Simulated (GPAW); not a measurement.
# PBE/real-space grid (scalar-relativistic datasets) run of CH5N (methylamine)

Wanted: the charge distribution of CH5N (methylamine). The job is set up through an ASE script.

The calculation is run with GPAW 26.7.0.

1 further run of the same task is left out (it didn't finish).

**What was measured.**

From NIST CCCBDB, for the gas: dipole moment 1.31 D.

The runs below are set against these values where they give the same quantity.

### 1 The molecule

CH5N: 7 atoms, total charge 0, spin state singlet. SMILES: `CN`. Geometry: relaxed at PBE0-D4/def2-TZVP.

Bond lengths: C1–N2 1.453 Å, C1–H3 1.100 Å, C1–H4 1.092 Å, C1–H5 1.092 Å, N2–H6 1.012 Å, N2–H7 1.012 Å. Angles: C1–N2–H6 110.6°, C1–N2–H7 110.6°, N2–C1–H3 115.4°, N2–C1–H4 109.4°, N2–C1–H5 109.4°, H6–N2–H7 106.7°, H3–C1–H4 107.7°, H3–C1–H5 107.7°, H4–C1–H5 106.9°.

### 2 The charge distribution at PBE/real-space grid (scalar-relativistic datasets)

sp.py

```python
import numpy as np
from ase import Atoms
from ase.units import Bohr, Debye
from gpaw import GPAW

# Geometry
positions_bohr = np.array(
              [[ -0.895352,  -0.261538,  -0.531958],
               [  1.514804,   0.738694,   0.322198],
               [ -1.860246,  -1.523875,   0.807858],
               [ -0.618318,  -1.305234,  -2.291293],
               [ -2.174130,   1.302588,  -0.955257],
               [  2.736323,  -0.681435,   0.705813],
               [  1.296919,   1.730611,   1.942449]])
system = Atoms(["C", "N", "H", "H", "H", "H", "H"], positions=positions_bohr * Bohr)
system.center(vacuum=4.5)

# GPAW settings
gpaw_calc = GPAW(mode="fd", maxiter=150, h=0.18, xc="PBE", txt="-")
system.calc = gpaw_calc

energy = system.get_potential_energy()
print(f"Energy                  {energy:.5f} eV")
forces = system.get_forces()
print("Forces (eV/Ang)")
for symbol, f in zip(system.symbols, forces):
    print(f'{symbol:2} {f[0]:9.4f} {f[1]:9.4f} {f[2]:9.4f}')
dipole = system.get_dipole_moment() / Debye
print(f"Dipole = {np.linalg.norm(dipole):.3f} D")
homo, lumo = gpaw_calc.get_homo_lumo()
print(f"HOMO: {homo:.3f} eV")
print(f"LUMO: {lumo:.3f} eV")
print(f"Gap: {lumo - homo:.3f} eV")
```

Launch:

```bash
python3 sp.py
```

Standard output:

```text
[...]
Number of symmetries: 1
[...]
  Number of IBZ points: 1
[...]
Spin-components: 1 (collinear spins)
Bands:           13
[...]
  Valence electrons: 14.0
[...]
  Grid points: [64 60 64]
  Charge: 0.0  # |e|
[...]
    cutoffs:
[...]
occupation numbers:
  # Zero width
[...]
xc functional:
  name: PBE with 2 nearest neighbor stencil
[...]
|iter     |     time |      energy | eigst |  dens |
[...]
|iter:   1| 00:00:02 |  -39.882563 | +1.33 |       |
[...]
|iter:  14| 00:00:15 |  -35.721689c| -7.62c| -5.86c|
Converged in 14 steps
[...]
Energy contributions relative to reference atoms: (reference = -2571.800431)
Energy contributions:
  Kinetic:          36.541395
  Coulomb:         -40.450711
  Zero:              0.468333
  External:          0.000000
  Xc:              -32.280706
  Entropy:           0.000000
  Spinorbit:         0.000000
  ----------------------------
  Free energy:     -35.721689
  Extrapolated:    -35.721689
dipole moment: (-0.082668, -0.152139, 0.200137)  # |e|*Ang
Fermi level: -2.935
Eigenvalues  # (at kpt = [0.000, 0.000, 0.000])
| band index |      eig [eV] | occ [0-2] |
|------------|---------------|-----------|
|          0 |       -21.812 |     2.000 |
|          1 |       -16.209 |     2.000 |
|          2 |       -12.054 |     2.000 |
|          3 |       -10.778 |     2.000 |
|          4 |        -9.769 |     2.000 |
|          5 |        -8.788 |     2.000 |
|          6 |        -5.398 |     2.000 |
|          7 |        -0.471 |     0.000 |
|          8 |         0.278 |     0.000 |
|          9 |         0.622 |     0.000 |
|         10 |         0.867 |     0.000 |
|         11 |         1.620 |     0.000 |
[...]
Gap: 4.928 eV
Transition (v -> c):
[...]
Forces (eV/Ang)
C    -0.1179   -0.0594   -0.0359
N     0.1514    0.1993   -0.2379
H    -0.1276   -0.1436    0.1395
H     0.0143   -0.1168   -0.1891
H    -0.1487    0.1585   -0.0457
H     0.2496   -0.2441    0.0849
H    -0.0125    0.1884    0.3033
Dipole = 1.271 D
HOMO: -5.398 eV
LUMO: -0.471 eV
Gap: 4.928 eV
```

It took 16 s on 1 thread of Arm Neoverse V2, shared host; peak memory 0.59 GiB.

### 3 Results

At PBE/real-space grid (scalar-relativistic datasets):

| quantity | value |
| --- | --- |
| energy as printed (from the program's reference atoms) | -35.7217 eV |
| dipole moment | 1.27 D |
| HOMO energy | -5.40 eV |
| LUMO energy | -0.47 eV |
| HOMO–LUMO gap | 4.93 eV |
| largest force on an atom | 0.359 eV/Å |

In words: The largest force is 0.36 eV/Å: the shape isn't a stationary point for this species at this level. Experiment gives 1.31 D for the dipole moment (NIST CCCBDB), so the computed value is 0.04 D (3.0 %) too low.
